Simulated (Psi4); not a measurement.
# HSE06/def2-SVPD run of C3HN (cyanoacetylene)

Aim: the vertical singlet–triplet gap of C3HN (cyanoacetylene) at HSE06/def2-SVPD, from 2 runs. 

Program for the calculation: Psi4 1.11.

4 further runs of the same task are left out: 4 set aside as unsound or not needed.

**What was measured.**

NIST CCCBDB quotes, for the gas: dipole moment 3.72 D.

How close the calculation comes is told below.

### Step 1. The structure to begin with

The species is C3HN (5 atoms), meant as a singlet with charge 0. SMILES: `C#CC#N`. The coordinates come from a PBE0-D4/def2-TZVP relaxation.

Bond lengths: C1–C2 1.201 Å, C2–C3 1.369 Å, C3–N4 1.154 Å, C1–H5 1.066 Å. Angles: C1–C2–C3 180.0°, C2–C3–N4 180.0°, C2–C1–H5 179.9°.

### Step 2. The energy at HSE06/def2-SVPD

Contents of c3hn.in:

```
memory 1600 mb

molecule m {
  0 1
  C     -0.26040426     2.36782683     0.28119125
  C     -0.00056692     0.13020213     0.00396842
  C      0.29763186    -2.41998328    -0.31180481
  N      0.55009927    -4.57011366    -0.57750030
  H     -0.49246263     4.35298413     0.52591078
  units bohr
  symmetry c1
}

set {
  basis def2-SVPD
  reference rks
  puream true
  e_convergence 1e-09
  d_convergence 1e-08
  scf_type pk
  dft_radial_points 99
  dft_spherical_points 590
}

e_tot, wfn = energy("hse06", return_wfn=True)
oeprop(wfn, "QUADRUPOLE", "MULLIKEN_CHARGES", "WIBERG_LOWDIN_INDICES")
print_variables()
```

The run is started by

```bash
$ psi4 -n 1 c3hn.in c3hn.out
```

c3hn.out:

```text
[...]
  Running in c1 symmetry.
[...]
  Nuclear repulsion =   77.250015157316142
[...]
  Multiplicity = 1
[...]
  Nalpha       = 13
  Nbeta        = 13
[...]
    Number of basis functions: 88
[...]
   @RKS iter   1:  -169.09502778896987   -4.95586e-01   6.22328e-03 DIIS/ADIIS
[...]
   @RKS iter  10:  -169.25925040739904   -6.07656e-11   7.36046e-09 DIIS
[...]
    Orbital Energies [Eh]
    ---------------------
    Doubly Occupied:
       1A    -14.410072     2A    -10.295645     3A    -10.288681
       4A    -10.285508     5A     -0.939472     6A     -0.818686
       7A     -0.687592     8A     -0.563456     9A     -0.411811
      10A     -0.411811    11A     -0.390417    12A     -0.318873
      13A     -0.318873
[...]
  @RKS Final Energy:  -169.25925040739904
   => Energetics <=
    Nuclear Repulsion Energy =             77.2500151573161418
    One-Electron Energy =                -379.7487257537342202
    Two-Electron Energy =                 151.2299337830869490
    DFT Exchange-Correlation Energy =     -17.9904735940679359
    Empirical Dispersion Energy =           0.0000000000000000
    VV10 Nonlocal Energy =                  0.0000000000000000
    Total Energy =                       -169.2592504073990369
[...]
 Multipole Moments:
 ------------------------------------------------------------------------------------
     Multipole            Electronic (a.u.)      Nuclear  (a.u.)        Total (a.u.)
 ------------------------------------------------------------------------------------
 L = 1.  Multiply by 2.5417464519 to convert [e a0] to [Debye]
 Dipole X            :          0.1431851           -0.3192847           -0.1760996
 Dipole Y            :         -1.2306882            2.7353105            1.5046223
 Dipole Z            :         -0.1522113            0.3381480            0.1859367
 Magnitude           :                                                    1.5262607
 L = 2.  Multiply by 1.3450342976 to convert [e a0^2] to [Debye ang]
 Quadrupole XX       :        -19.6141754            2.8106354          -16.8035400
 Quadrupole XY       :         23.8913053          -24.0578147           -0.1665094
[...]
  Mulliken Charges: (a.u.)
   Center  Symbol    Alpha    Beta     Spin     Total
       1     C     3.87307  3.87307  0.00000 -1.74615
       2     C     2.11847  2.11847  0.00000  1.76306
       3     C     3.00459  3.00459  0.00000 -0.00918
       4     N     3.51919  3.51919  0.00000 -0.03839
       5     H     0.48467  0.48467  0.00000  0.03066
   Total alpha = 13.00000, Total beta = 13.00000, Total charge =  0.00000
  Wiberg Bond Indices using Orthogonal Lowdin Orbitals:
[...]
```

Wall time 32 s (1 thread of AMD EPYC 7R43 (Zen 3), shared host); peak memory 1 GiB.

### Step 3. The triplet: energy and gradient at UHSE06/def2-SVPD

Contents of c3hn.xyz:

```xyz
5
C3HN
C     -0.137800     1.253000     0.148800
C     -0.000300     0.068900     0.002100
C      0.157500    -1.280600    -0.165000
N      0.291100    -2.418400    -0.305600
H     -0.260600     2.303500     0.278300
```

Contents of c3hn_ase.py:

```python
import numpy as np
from ase.calculators.psi4 import Psi4
from ase.io import read

atoms = read('c3hn.xyz')
calc = Psi4(atoms=atoms, method='hse06', basis='def2-SVPD', memory='1600MB', num_threads=1, charge=0, multiplicity=3, label='calc', reference='uks')
calc.psi4.set_options({'puream': True, 'e_convergence': 1e-09, 'd_convergence': 1e-08, 'scf_type': 'pk', 'dft_radial_points': 99, 'dft_spherical_points': 590, 'maxiter': 100})
atoms.calc = calc

forces = atoms.get_forces()
print(f'energy: {atoms.get_potential_energy():.6f} eV')
print('forces / eV A^-1')
print(np.round(forces, 5))
```

The run is started by

```bash
$ python c3hn_ase.py
```

calc.dat:

```text
[...]
  Running in c1 symmetry.
[...]
  Nuclear repulsion =   77.250015080974137
[...]
  Multiplicity = 3
[...]
  Nalpha       = 14
  Nbeta        = 12
[...]
    Number of basis functions: 88
[...]
   @UKS iter   1:  -168.94117893428037   -3.41737e-01   5.69084e-03 ADIIS/DIIS
[...]
   @UKS iter  17:  -169.09475662179980   -1.84457e-11   5.66978e-09 DIIS
[...]
   @S^2 Observed:                2.011999958E+00
[...]
    Orbital Energies [Eh]
    ---------------------
    Alpha Occupied:
       1A    -14.410763     2A    -10.308385     3A    -10.297033
       4A    -10.289801     5A     -0.957013     6A     -0.856054
       7A     -0.694742     8A     -0.573465     9A     -0.451480
      10A     -0.418575    11A     -0.398789    12A     -0.377061
      13A     -0.336075    14A     -0.154362
    Alpha Virtual:
      15A     -0.081458    16A      0.011594    17A      0.033726
      18A      0.076449    19A      0.083699    20A      0.103108
      21A      0.145715    22A      0.177519    23A      0.181415
      24A      0.181846    25A      0.196038    26A      0.218978
[...]
  @UKS Final Energy:  -169.09475662179980
   => Energetics <=
    Nuclear Repulsion Energy =             77.2500150809741370
    One-Electron Energy =                -379.4438585800035071
    Two-Electron Energy =                 151.1134343521078733
    DFT Exchange-Correlation Energy =     -18.0143474748783241
    Empirical Dispersion Energy =           0.0000000000000000
    VV10 Nonlocal Energy =                  0.0000000000000000
    Total Energy =                       -169.0947566217998030
[...]
 Multipole Moments:
 ------------------------------------------------------------------------------------
     Multipole            Electronic (a.u.)      Nuclear  (a.u.)        Total (a.u.)
 ------------------------------------------------------------------------------------
 L = 1.  Multiply by 2.5417464519 to convert [e a0] to [Debye]
 Dipole X            :          0.1422897           -0.3192847           -0.1769951
 Dipole Y            :         -1.2233672            2.7353105            1.5119433
 Dipole Z            :         -0.1513391            0.3381480            0.1868088
 Magnitude           :                                                    1.5336875
[...]
  -Total Gradient:
     Atom            X                  Y                   Z
    ------   -----------------  -----------------  -----------------
       1        0.020914262016    -0.180205155488    -0.022392808248
       2       -0.028650375637     0.246069256885     0.030519206927
       3        0.021113434324    -0.180126272077    -0.022294037337
       4       -0.013987842065     0.119297583800     0.014753644441
       5        0.000610420110    -0.005034326124    -0.000585848093
[...]
```

Standard output:

```text
energy: -4601.302697 eV
forces / eV A^-1
[[ -1.07545   9.26652   1.15148]
 [  1.47326 -12.65339  -1.56936]
 [ -1.0857    9.26247   1.14641]
 [  0.71928  -6.13453  -0.75866]
 [ -0.03139   0.25888   0.03013]]
```

Wall time 66 s (1 thread of AMD EPYC 7R43 (Zen 3), shared host); peak memory 1 GiB.

### Step 4. Summary of results

At HSE06/def2-SVPD:

```
                                        quantity          value
                           singlet: total energy  -169.25925 Eh
                          singlet: dipole moment         3.88 D
                            singlet: HOMO energy       -8.68 eV
                            singlet: LUMO energy       -2.01 eV
                          singlet: HOMO–LUMO gap        6.67 eV
                           triplet: total energy  -169.09476 Eh
                          triplet: dipole moment         3.90 D
     triplet: HOMO energy (highest over α and β)       -4.20 eV
                                   triplet: ⟨S²⟩          2.012
               triplet: largest force on an atom    12.835 eV/Å
vertical energy of the triplet above the singlet       4.476 eV
```

**Reading.** At this shape the triplet lies 4.48 eV (103 kcal/mol) above the singlet. Mulliken charges (singlet) run from -1.75 on C1 to +1.76 on C2; in a basis this large or diffuse they mean little. At HSE06/def2-SVPD: The measured dipole moment is 3.72 D (NIST CCCBDB); the computed value is 0.16 D (4 %) too high.
